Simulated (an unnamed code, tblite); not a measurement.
Band gap of chalcopyrite ZnSiP2: levels of theory against measurement

Reference value: 2.1 eV (measured, temperature not stated, not corrected to a static lattice, single crystal, optical, our sources range from 2.07 to 2.30; as tabulated in Martinez et al. (2015), arXiv:1506.05371).

```tsv
level (code)	value (eV)	cell (Å³/atom)
GFN2-xTB (tblite)	2.25	20.17
LDA (unnamed code)	1.13 (direct)	19.01
BLYP (unnamed code)	[?]	20.27
PBE (unnamed code)	[?]	19.34
PBEsol (unnamed code)	1.13 (direct)	19.01
RPBE (unnamed code)	1.49 (direct)	19.83
PBEsol-D3(BJ) (unnamed code)	[?]	18.21
rVV10 (unnamed code)	1.39 (direct)	19.53
r²SCAN (unnamed code)	1.56 (direct)	18.92
r²SCAN+rVV10 (unnamed code)	1.49 (direct)	18.77
HSE06 (unnamed code)	2.01 (direct)	19.09
```

Question: What belongs in the gaps?

Answer: 
- BLYP (unnamed code), value (eV): 1.63
- PBE (unnamed code), value (eV): 1.36 (direct)
- PBEsol-D3(BJ) (unnamed code), value (eV): 1.10 (direct)

Differences against the reference: GFN2-xTB +0.15 eV, LDA -0.97 eV, BLYP -0.47 eV, PBE -0.74 eV, PBEsol -0.97 eV, RPBE -0.61 eV, PBEsol-D3(BJ) -1.00 eV, rVV10 -0.71 eV, r²SCAN -0.54 eV, r²SCAN+rVV10 -0.61 eV, HSE06 -0.09 eV.

Leaving aside GFN2-xTB (doubt noted below): Closest of the ranked levels: HSE06 (-0.09 eV). Once the reference is moved by up to 0.20 eV (a margin picked here for doubts on the reference and the settings, and for temperature and zero-point motion) and values within 0.03 eV count as equal, the farthest can be PBEsol-D3(BJ) (-1.00 eV), PBEsol (-0.97 eV) or LDA (-0.97 eV).

Semilocal Kohn–Sham gaps run low as a rule, and all computed gaps are for a static lattice, while measured ones hold electron–phonon shifts unless said otherwise.  GFN2-xTB: the gap is read on the k mesh or supercell of the run alone and can be too large. GFN2-xTB: the method was fitted mainly to molecules. Values are at the level's own relaxed cell; LDA at the measured cell (atoms relaxed with PBEsol); PBEsol at the measured cell (atoms relaxed with PBEsol). Cutoffs and k meshes differ between the levels. The unnamed code's density-functional and Hartree–Fock values are scalar-relativistic unless marked +SOC, with PAW data made under PBE.

Differences are worked out from the printed values.
